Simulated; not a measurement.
# Al2H2 (triplet): PBE, r2SCAN, PBE0, B3LYP, wB97M-V, B2PLYP over vertical spin and charge gaps, cc-pVTZ

Aim: run Al2H2 (triplet) with these functionals over vertical spin and charge gaps, and hold them against the top wave-function level at the same points.

Method: cc-pVTZ, all electrons in the functionals, frozen cores in the correlation of double hybrids and RPA; program: unnamed code, Gaussian basis.

The runs, in order: PBE, r2SCAN, PBE0, B3LYP, wB97M-V, B2PLYP, at charge 0, triplet; charge 0, singlet; charge 0, quintet; charge 1, doublet; charge 1, quartet.

16 further runs of the same task are left out: 10 for a known fault of the program, 6 set aside as unsound or not needed.

## Step 1: What is computed

The geometry is a PBE0/def2-TZVP stationary point (not a proven minimum).

4 atoms, charge 0, spin multiplicity 3.

Atoms are counted from 1 here; the program's logs count them from 0.

Bond lengths: Al1–Al2 2.545 Å, Al1–H3 1.589 Å, Al1–H4 1.589 Å. Angles: Al2–Al1–H3 116.8°, Al2–Al1–H4 116.8°, H3–Al1–H4 126.5°.

No dispersion term is added; wB97M-V holds VV10 nonlocal correlation. B3LYP takes the VWN-RPA correlation.

The geometry shown and the zero of energy belong to the point charge 0, triplet. The yardstick, UCCSDT(Q), and other wave-function levels (R restricted, U unrestricted, valence and pair active spaces) come from earlier runs.

## Step 2: PBE, charge 0, triplet

Input file in.yaml:

```yaml
crystal:
  periodic: [false, false, false]
  atoms:
    - {symbol: Al, position_ang: [0.000000, 0.000000, -1.200958]}
    - {symbol: Al, position_ang: [0.000000, 0.000000, 1.344142]}
    - {symbol: H, position_ang: [0.000000, 1.418400, -1.916458]}
    - {symbol: H, position_ang: [0.000000, -1.418400, -1.916458]}
basis:
  gaussian: {orbitals: cc-pVTZ}
magnetization: {spin_polarized: true, initial_magnetization: 2}
hamiltonian: {xc: {name: PBE}}
output: {orbitals: {seedname: orbitals}}
```

The run is started by

```sh
$ dft run in.yaml --threads 2 --pin off --events-out ev --progress --plain --max-ram 24576MiB --backend cuda --devices 0, --max-vram 18GiB
```

The program printed, shortened:

```text
Functional definition: PBE
  name "PBE"
  cite "Perdew, Burke & Ernzerhof, Phys. Rev. Lett. 77, 3865 (1996) doi:10.1103/PhysRevLett.77.3865"
  parent pbe
[...]
666 factors; their error is unknown
[...]
mean field -13216.86907250 eV, -485.7109796989 hartree, gradient 2.8e-5 eV, S^2 2.004515; 4 other end points of the search recorded, 0 dependent functions left out
reference -13216.86911388 eV, -485.7109812193 hartree; 15, 13 occupied and 81, 83 virtual orbitals, 666 factors
Total energy: -13216.86911388 eV, -485.7109812193 hartree
```

Run time: 10 s. Hardware: 1 × H100 (card shared with other runs) with 2 threads of AMD EPYC 7R13, shared host; peak host memory 0.77 GiB.

From the report: ⟨S²⟩ of the determinant 2.005 (pure triplet: 2.00).

## Step 3: PBE, charge 0, singlet

in.yaml, as its differences from that of step 2:

```diff
@@ -9,3 +9,3 @@
   gaussian: {orbitals: cc-pVTZ}
-magnetization: {spin_polarized: true, initial_magnetization: 2}
+magnetization: {spin_polarized: true, initial_magnetization: 0}
 hamiltonian: {xc: {name: PBE}}
```

The run is started by

```sh
$ dft run in.yaml --threads 1 --pin off --events-out ev --progress --plain --max-ram 4096MiB --backend cpu
```

The program printed, shortened:

```text
Functional definition: PBE
  name "PBE"
  cite "Perdew, Burke & Ernzerhof, Phys. Rev. Lett. 77, 3865 (1996) doi:10.1103/PhysRevLett.77.3865"
  parent pbe
[...]
666 factors; their error is unknown
[...]
mean field -13216.97148249 eV, -485.7147431964 hartree, gradient 2.6e-5 eV, S^2 0.688415; 14 other end points of the search recorded, 0 dependent functions left out
reference -13216.97152148 eV, -485.7147446294 hartree; 14, 14 occupied and 82, 82 virtual orbitals, 666 factors
Total energy: -13216.97152148 eV, -485.7147446294 hartree
```

Run time: 12 s. Hardware: 1 thread of AMD EPYC 7R13, shared host.

From the report: ⟨S²⟩ of the determinant 0.688 (pure singlet: 0.00). The determinant is far from a pure spin state, so its energy mixes those of several spin states (harmless only where they are near-degenerate, as at dissociation).

From charge 0, triplet: -0.102 eV.

## Step 4: PBE, charge 0, quintet

in.yaml, as its differences from that of step 3:

```diff
@@ -9,3 +9,3 @@
   gaussian: {orbitals: cc-pVTZ}
-magnetization: {spin_polarized: true, initial_magnetization: 0}
+magnetization: {spin_polarized: true, initial_magnetization: 4}
 hamiltonian: {xc: {name: PBE}}
```

The run is started by

```sh
$ dft run in.yaml --threads 2 --pin off --events-out ev --progress --plain --max-ram 24576MiB --backend cuda --devices 0, --max-vram 18GiB
```

The program printed, shortened:

```text
Functional definition: PBE
  name "PBE"
  cite "Perdew, Burke & Ernzerhof, Phys. Rev. Lett. 77, 3865 (1996) doi:10.1103/PhysRevLett.77.3865"
  parent pbe
[...]
666 factors; their error is unknown
[...]
mean field -13213.15256159 eV, -485.5744004418 hartree, gradient 2.4e-5 eV, S^2 6.001335; 8 other end points of the search recorded, 0 dependent functions left out
reference -13213.15260318 eV, -485.5744019703 hartree; 16, 12 occupied and 80, 84 virtual orbitals, 666 factors
Total energy: -13213.15260318 eV, -485.5744019703 hartree
```

It took 9.5 s on 1 × H100 (card shared with other runs) with 2 threads of AMD EPYC 7R13, shared host; peak host memory 0.77 GiB.

From the report: ⟨S²⟩ of the determinant 6.001 (pure quintet: 6.00).

From charge 0, triplet: +3.717 eV.

## Step 5: PBE, charge 1, doublet

in.yaml, as its differences from that of step 4:

```diff
@@ -9,3 +9,4 @@
   gaussian: {orbitals: cc-pVTZ}
-magnetization: {spin_polarized: true, initial_magnetization: 4}
+total_charge: 1
+magnetization: {spin_polarized: true, initial_magnetization: 1}
 hamiltonian: {xc: {name: PBE}}
```

Launched as before.

The program printed, shortened:

```text
Functional definition: PBE
  name "PBE"
  cite "Perdew, Burke & Ernzerhof, Phys. Rev. Lett. 77, 3865 (1996) doi:10.1103/PhysRevLett.77.3865"
  parent pbe
[...]
666 factors; their error is unknown
[...]
mean field -13210.09252802 eV, -485.4619462823 hartree, gradient 2.0e-5 eV, S^2 0.754520; 3 other end points of the search recorded, 0 dependent functions left out
reference -13210.09257198 eV, -485.4619478979 hartree; 14, 13 occupied and 82, 83 virtual orbitals, 666 factors
Total energy: -13210.09257198 eV, -485.4619478979 hartree
```

It took 11 s on 1 × H100 (card shared with other runs) with 2 threads of AMD EPYC 7R13, shared host; peak host memory 0.77 GiB.

From the report: ⟨S²⟩ of the determinant 0.755 (pure doublet: 0.75).

From charge 0, triplet: +6.777 eV.

## Step 6: PBE, charge 1, quartet

in.yaml, as its differences from that of step 5:

```diff
@@ -10,3 +10,3 @@
 total_charge: 1
-magnetization: {spin_polarized: true, initial_magnetization: 1}
+magnetization: {spin_polarized: true, initial_magnetization: 3}
 hamiltonian: {xc: {name: PBE}}
```

Launched as before.

The program printed, shortened:

```text
Functional definition: PBE
  name "PBE"
  cite "Perdew, Burke & Ernzerhof, Phys. Rev. Lett. 77, 3865 (1996) doi:10.1103/PhysRevLett.77.3865"
  parent pbe
[...]
666 factors; their error is unknown
[...]
mean field -13206.56194830 eV, -485.3321998710 hartree, gradient 2.3e-6 eV, S^2 3.758494; 17 other end points of the search recorded, 0 dependent functions left out
reference -13206.56199308 eV, -485.3322015164 hartree; 15, 12 occupied and 81, 84 virtual orbitals, 666 factors
Total energy: -13206.56199308 eV, -485.3322015164 hartree
```

Wall time 23 s (1 × H100 (card shared with other runs) with 2 threads of AMD EPYC 7R13, shared host); peak host memory 0.78 GiB.

From the report: ⟨S²⟩ of the determinant 3.758 (pure quartet: 3.75).

From charge 0, triplet: +10.307 eV.

## Step 7: r2SCAN, charge 0, triplet

in.yaml, as its differences from that of step 6:

```diff
@@ -9,5 +9,3 @@
   gaussian: {orbitals: cc-pVTZ}
-total_charge: 1
-magnetization: {spin_polarized: true, initial_magnetization: 3}
-hamiltonian: {xc: {name: PBE}}
-output: {orbitals: {seedname: orbitals}}
+magnetization: {spin_polarized: true, initial_magnetization: 2}
+hamiltonian: {xc: {name: r2SCAN}}
```

Same command.

The program printed, shortened:

```text
Functional definition: r2SCAN
  name "r2SCAN"
  cite "Furness, Kaplan, Ning, Perdew & Sun, J. Phys. Chem. Lett. 11, 8208 (2020) doi:10.1021/acs.jpclett.0c02405"
  cite "Furness, Kaplan, Ning, Perdew & Sun, J. Phys. Chem. Lett. 11, 9248 (2020) doi:10.1021/acs.jpclett.0c03077"
  parent r2scan
[...]
666 factors; their error is unknown
[...]
mean field -13222.91397795 eV, -485.9331258767 hartree, gradient 3.8e-5 eV, S^2 2.011428; 4 other end points of the search recorded, 0 dependent functions left out
reference -13222.91399505 eV, -485.9331265049 hartree; 15, 13 occupied and 81, 83 virtual orbitals, 666 factors
Total energy: -13222.91399505 eV, -485.9331265049 hartree
```

It took 10 s on 1 × H100 (card shared with other runs) with 2 threads of AMD EPYC 7R13, shared host; peak host memory 0.79 GiB.

From the report: ⟨S²⟩ of the determinant 2.011 (pure triplet: 2.00).

## Step 8: r2SCAN, charge 0, singlet

in.yaml, as its differences from that of step 7:

```diff
@@ -9,3 +9,3 @@
   gaussian: {orbitals: cc-pVTZ}
-magnetization: {spin_polarized: true, initial_magnetization: 2}
+magnetization: {spin_polarized: true, initial_magnetization: 0}
 hamiltonian: {xc: {name: r2SCAN}}
```

The run is started by

```sh
$ dft run in.yaml --threads 1 --pin off --events-out ev --progress --plain --max-ram 4096MiB --backend cpu
```

The program printed, shortened:

```text
Functional definition: r2SCAN
  name "r2SCAN"
  cite "Furness, Kaplan, Ning, Perdew & Sun, J. Phys. Chem. Lett. 11, 8208 (2020) doi:10.1021/acs.jpclett.0c02405"
  cite "Furness, Kaplan, Ning, Perdew & Sun, J. Phys. Chem. Lett. 11, 9248 (2020) doi:10.1021/acs.jpclett.0c03077"
  parent r2scan
[...]
666 factors; their error is unknown
[...]
mean field -13222.98787528 eV, -485.9358415533 hartree, gradient 1.2e-5 eV, S^2 0.830608; 15 other end points of the search recorded, 0 dependent functions left out
reference -13222.98789267 eV, -485.9358421924 hartree; 14, 14 occupied and 82, 82 virtual orbitals, 666 factors
Total energy: -13222.98789267 eV, -485.9358421924 hartree
```

Wall time 31 s (1 thread of AMD EPYC 7R13, shared host); peak memory 0.25 GiB.

From the report: ⟨S²⟩ of the determinant 0.831 (pure singlet: 0.00). The determinant is far from a pure spin state, so its energy mixes those of several spin states (harmless only where they are near-degenerate, as at dissociation).

From charge 0, triplet: -0.074 eV.

## Step 9: r2SCAN, charge 0, quintet

in.yaml, as its differences from that of step 8:

```diff
@@ -9,3 +9,3 @@
   gaussian: {orbitals: cc-pVTZ}
-magnetization: {spin_polarized: true, initial_magnetization: 0}
+magnetization: {spin_polarized: true, initial_magnetization: 4}
 hamiltonian: {xc: {name: r2SCAN}}
```

The run is started by

```sh
$ dft run in.yaml --threads 2 --pin off --events-out ev --progress --plain --max-ram 24576MiB --backend cuda --devices 0, --max-vram 18GiB
```

The program printed, shortened:

```text
Functional definition: r2SCAN
  name "r2SCAN"
  cite "Furness, Kaplan, Ning, Perdew & Sun, J. Phys. Chem. Lett. 11, 8208 (2020) doi:10.1021/acs.jpclett.0c02405"
  cite "Furness, Kaplan, Ning, Perdew & Sun, J. Phys. Chem. Lett. 11, 9248 (2020) doi:10.1021/acs.jpclett.0c03077"
  parent r2scan
[...]
666 factors; their error is unknown
[...]
mean field -13219.56612345 eV, -485.8100944932 hartree, gradient 6.1e-5 eV, S^2 6.003473; 3 other end points of the search recorded, 0 dependent functions left out
reference -13219.56614042 eV, -485.8100951167 hartree; 16, 12 occupied and 80, 84 virtual orbitals, 666 factors
Total energy: -13219.56614042 eV, -485.8100951167 hartree
```

Run time: 10 s. Hardware: 1 × H100 (card shared with other runs) with 2 threads of AMD EPYC 7R13, shared host; peak host memory 0.79 GiB.

From the report: ⟨S²⟩ of the determinant 6.003 (pure quintet: 6.00).

From charge 0, triplet: +3.348 eV.

## Step 10: r2SCAN, charge 1, doublet

in.yaml, as its differences from that of step 9:

```diff
@@ -9,3 +9,5 @@
   gaussian: {orbitals: cc-pVTZ}
-magnetization: {spin_polarized: true, initial_magnetization: 4}
+total_charge: 1
+magnetization: {spin_polarized: true, initial_magnetization: 1}
 hamiltonian: {xc: {name: r2SCAN}}
+output: {forces: true}
```

Same command.

The program printed:

```text
Functional definition: r2SCAN
  name "r2SCAN"
  cite "Furness, Kaplan, Ning, Perdew & Sun, J. Phys. Chem. Lett. 11, 8208 (2020) doi:10.1021/acs.jpclett.0c02405"
  cite "Furness, Kaplan, Ning, Perdew & Sun, J. Phys. Chem. Lett. 11, 9248 (2020) doi:10.1021/acs.jpclett.0c03077"
  parent r2scan
  parameter k0 = 0.174
  parameter k1 = 0.065
  parameter a1 = 4.9479
  exchange = r2scan_x(k0 = k0, k1 = k1, a1 = a1)
  correlation = r2scan_c
666 factors; their error is unknown
mean field evaluation 1: about -13213.8220 eV, gradient 1.3e1 eV
mean field evaluation 2: about -13208.0186 eV, gradient 2.5e1 eV
mean field evaluation 4: about -13216.0321 eV, gradient 1.1e0 eV
mean field evaluation 8: about -13216.0470 eV, gradient 2.1e-2 eV
mean field evaluation 16: about -13216.0346 eV, gradient 7.4e-5 eV
mean field -13216.03460899 eV, -485.6803137305 hartree, gradient 7.4e-5 eV, S^2 0.761933; 0 other end points of the search recorded, 0 dependent functions left out
the calculation of the forces begins
reference -13216.03462739 eV, -485.6803144064 hartree; 14, 13 occupied and 82, 83 virtual orbitals, 666 factors
Total energy: -13216.03462739 eV, -485.6803144064 hartree
Atom 0 at     0.000000     0.000000    -1.200958 Å, force     0.000000    -0.000000    -1.898452 eV/Å
Atom 1 at     0.000000     0.000000     1.344142 Å, force    -0.000000    -0.000000     1.361502 eV/Å
Atom 2 at     0.000000     1.418400    -1.916458 Å, force    -0.000000    -0.051642     0.268475 eV/Å
Atom 3 at     0.000000    -1.418400    -1.916458 Å, force    -0.000000     0.051642     0.268475 eV/Å
Dipole moment:    -0.000000     0.000000     0.618310 e Å
```

It took 10 s on 1 × H100 (card shared with other runs) with 2 threads of AMD EPYC 7R13, shared host; peak host memory 0.79 GiB.

From the report: ⟨S²⟩ of the determinant 0.762 (pure doublet: 0.75).

From charge 0, triplet: +6.879 eV.

## Step 11: r2SCAN, charge 1, quartet

in.yaml, as its differences from that of step 10:

```diff
@@ -10,4 +10,3 @@
 total_charge: 1
-magnetization: {spin_polarized: true, initial_magnetization: 1}
+magnetization: {spin_polarized: true, initial_magnetization: 3}
 hamiltonian: {xc: {name: r2SCAN}}
-output: {forces: true}
```

Same command.

The program printed, shortened:

```text
Functional definition: r2SCAN
  name "r2SCAN"
  cite "Furness, Kaplan, Ning, Perdew & Sun, J. Phys. Chem. Lett. 11, 8208 (2020) doi:10.1021/acs.jpclett.0c02405"
  cite "Furness, Kaplan, Ning, Perdew & Sun, J. Phys. Chem. Lett. 11, 9248 (2020) doi:10.1021/acs.jpclett.0c03077"
  parent r2scan
[...]
666 factors; their error is unknown
[...]
mean field -13212.71266873 eV, -485.5582346776 hartree, gradient 7.1e-6 eV, S^2 3.755592; 15 other end points of the search recorded, 0 dependent functions left out
reference -13212.71268755 eV, -485.5582353692 hartree; 15, 12 occupied and 81, 84 virtual orbitals, 666 factors
Total energy: -13212.71268755 eV, -485.5582353692 hartree
```

Run time: 27 s. Hardware: 1 × H100 (card shared with other runs) with 2 threads of AMD EPYC 7R13, shared host; peak host memory 0.8 GiB.

From the report: ⟨S²⟩ of the determinant 3.756 (pure quartet: 3.75).

From charge 0, triplet: +10.201 eV.

## Step 12: PBE0, charge 0, triplet

in.yaml, as its differences from that of step 11:

```diff
@@ -9,4 +9,4 @@
   gaussian: {orbitals: cc-pVTZ}
-total_charge: 1
-magnetization: {spin_polarized: true, initial_magnetization: 3}
-hamiltonian: {xc: {name: r2SCAN}}
+magnetization: {spin_polarized: true, initial_magnetization: 2}
+hamiltonian: {xc: {name: PBE0}}
+output: {orbitals: {seedname: orbitals}}
```

Same command.

The program printed, shortened:

```text
Functional definition: PBE0
  name "PBE0"
  cite "Adamo & Barone, J. Chem. Phys. 110, 6158 (1999) doi:10.1063/1.478522"
  cite "Perdew, Burke & Ernzerhof, Phys. Rev. Lett. 77, 3865 (1996) doi:10.1103/PhysRevLett.77.3865"
  parent pbe
[...]
690 factors; their error is unknown
[...]
mean field -13218.16712588 eV, -485.7586822805 hartree, gradient 2.1e-5 eV, S^2 2.006977; 1 other end points of the search recorded, 0 dependent functions left out
reference -13218.16715683 eV, -485.7586834179 hartree; 15, 13 occupied and 81, 83 virtual orbitals, 690 factors
Total energy: -13218.16715683 eV, -485.7586834179 hartree
```

Wall time 7.5 s (1 × H100 (card shared with other runs) with 2 threads of AMD EPYC 7R13, shared host); peak host memory 0.79 GiB.

From the report: ⟨S²⟩ of the determinant 2.007 (pure triplet: 2.00).

## Step 13: PBE0, charge 0, singlet

in.yaml, as its differences from that of step 12:

```diff
@@ -9,3 +9,3 @@
   gaussian: {orbitals: cc-pVTZ}
-magnetization: {spin_polarized: true, initial_magnetization: 2}
+magnetization: {spin_polarized: true, initial_magnetization: 0}
 hamiltonian: {xc: {name: PBE0}}
```

The run is started by

```sh
$ dft run in.yaml --threads 1 --pin off --events-out ev --progress --plain --max-ram 4096MiB --backend cpu
```

The program printed, shortened:

```text
Functional definition: PBE0
  name "PBE0"
  cite "Adamo & Barone, J. Chem. Phys. 110, 6158 (1999) doi:10.1063/1.478522"
  cite "Perdew, Burke & Ernzerhof, Phys. Rev. Lett. 77, 3865 (1996) doi:10.1103/PhysRevLett.77.3865"
  parent pbe
[...]
690 factors; their error is unknown
[...]
mean field -13218.30905205 eV, -485.7638979711 hartree, gradient 2.4e-5 eV, S^2 0.683488; 8 other end points of the search recorded, 0 dependent functions left out
reference -13218.30908155 eV, -485.7638990553 hartree; 14, 14 occupied and 82, 82 virtual orbitals, 690 factors
Total energy: -13218.30908155 eV, -485.7638990553 hartree
```

Run time: 9 s. Hardware: 1 thread of AMD EPYC 7R13, shared host.

From the report: ⟨S²⟩ of the determinant 0.683 (pure singlet: 0.00). The determinant is far from a pure spin state, so its energy mixes those of several spin states (harmless only where they are near-degenerate, as at dissociation).

From charge 0, triplet: -0.142 eV.

The fields below are evaluated on a grid from the run's orbitals.

Frontier orbitals at PBE0/cc-pVTZ (alpha spin), with the share of their density that lies nearest to each atom:

```csv
orbital,energy (eV),lies on
HOMO-1,-8.56,"H3, H4 about 44 % each; Al1 10 %"
HOMO,-5.24,"Al2 62 %; Al1 26 %; H3, H4 about 6 % each"
LUMO,-2.63,"Al2 52 %; Al1 34 %; H3, H4 about 7 % each"
```

ELF in a plane through or near 4 of the atoms.

Ten even steps from ' ' (0.00) to '@' (1.00):
```
                                                        
                                                        
                  ::----::..                            
              ..**%%@@@@@@**..                          
            ..**@@@@@@@@@@@@--            ..::::..      
            --%%@@@@@@@@@@@@==..        ::==****==::    
            ++@@@@@@@@@@@@@@++::::....::++##%%@@%%##::  
            ==%%@@@@@@@@@@##====****--::==##@@@@@@@@**::
            ..==%%@@@@**::....==@@%%........%%@@@@@@%%==
              ..::--::..%%%%----@@##  ##%%++==@@@@@@%%**
              ..::--::..##%%----@@##  ##%%++==@@@@@@%%**
            ..==%%@@@@**::....==@@%%....::..%%@@@@@@%%==
            ==%%@@@@@@@@@@##====****--::==##@@@@@@@@**::
            ++@@@@@@@@@@@@@@++::::....::++##%%@@%%##::  
            --%%@@@@@@@@@@@@==..        ::==****==::    
            ..**@@@@@@@@@@@@==            ..::::..      
              ..**%%@@@@%%**..                          
                  ::--==::..                            
                                                        
                                                        
```
The map spans 9.7 Å across and 8.0 Å up, centred on the molecule. Atoms in the plane (x, y in Å): Al1 (-0.3, 0.0), Al2 (2.3, 0.0), H3 (-1.0, 1.4), H4 (-1.0, -1.4).

On the surface of density 0.002 e/bohr³ the electrostatic potential runs from -0.52 to 2.41 V.

The spin density lies nearest to Al2 61 % (both signs); Al1 31 % (both signs).

## Step 14: PBE0, charge 0, quintet

in.yaml, as its differences from that of step 13:

```diff
@@ -9,3 +9,3 @@
   gaussian: {orbitals: cc-pVTZ}
-magnetization: {spin_polarized: true, initial_magnetization: 0}
+magnetization: {spin_polarized: true, initial_magnetization: 4}
 hamiltonian: {xc: {name: PBE0}}
```

The run is started by

```sh
$ dft run in.yaml --threads 2 --pin off --events-out ev --progress --plain --max-ram 24576MiB --backend cuda --devices 0, --max-vram 18GiB
```

The program printed, shortened:

```text
Functional definition: PBE0
  name "PBE0"
  cite "Adamo & Barone, J. Chem. Phys. 110, 6158 (1999) doi:10.1063/1.478522"
  cite "Perdew, Burke & Ernzerhof, Phys. Rev. Lett. 77, 3865 (1996) doi:10.1103/PhysRevLett.77.3865"
  parent pbe
[...]
690 factors; their error is unknown
[...]
mean field -13214.50977514 eV, -485.6242771200 hartree, gradient 7.5e-5 eV, S^2 6.001933; 1 other end points of the search recorded, 0 dependent functions left out
reference -13214.50980608 eV, -485.6242782571 hartree; 16, 12 occupied and 80, 84 virtual orbitals, 690 factors
Total energy: -13214.50980608 eV, -485.6242782571 hartree
```

It took 10 s on 1 × H100 (card shared with other runs) with 2 threads of AMD EPYC 7R13, shared host; peak host memory 0.79 GiB.

From the report: ⟨S²⟩ of the determinant 6.002 (pure quintet: 6.00).

From charge 0, triplet: +3.657 eV.

(Part 1 of 3 ends here.)
